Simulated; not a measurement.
Mg₂Ge (anti-fluorite, Fm-3m), plane-wave PAW r²SCAN, all energies at zero smearing, with the estimated change up to a 700 eV cutoff added, with one set of potentials and settings (totals compare only within such a set). Cell of 3 atoms (2 Mg, 1 Ge): -8156.778 eV.

| element | reference phase | E (eV/atom) |
|---|---|---|
| Mg | P6_3/mmc, 2 atoms in the cell | -1926.4080 |
| Ge | Fd-3m, 2 atoms in the cell | -4302.9121 |

Formation energy per atom, worked out: (-8156.778 − 2×(-1926.4080) − 1×(-4302.9121))/3 = -0.350 eV/atom (-34 kJ per mol of atoms), at 0 K, without zero-point energy or fitted corrections.

Measured, for comparison: ΔH_f (eV/atom) -0.40 [room temperature; 298 K; as given in Amanda Wang, Ryan Kingsbury, Matthew McDermott et al., Scientific Reports (2021), doi:10.1038/s41598-021-94550-5] against -0.35. The calculation is for a static lattice.

Symmetry was held in the r²SCAN relaxation. The references are the lowest solids computed at this level, not always the standard phases.

Potentials: the earlier of the program's two PAW sets. The files were generated under PBE; for other functionals the program regenerates the frozen cores, and for LDA and PBEsol the local potential too.
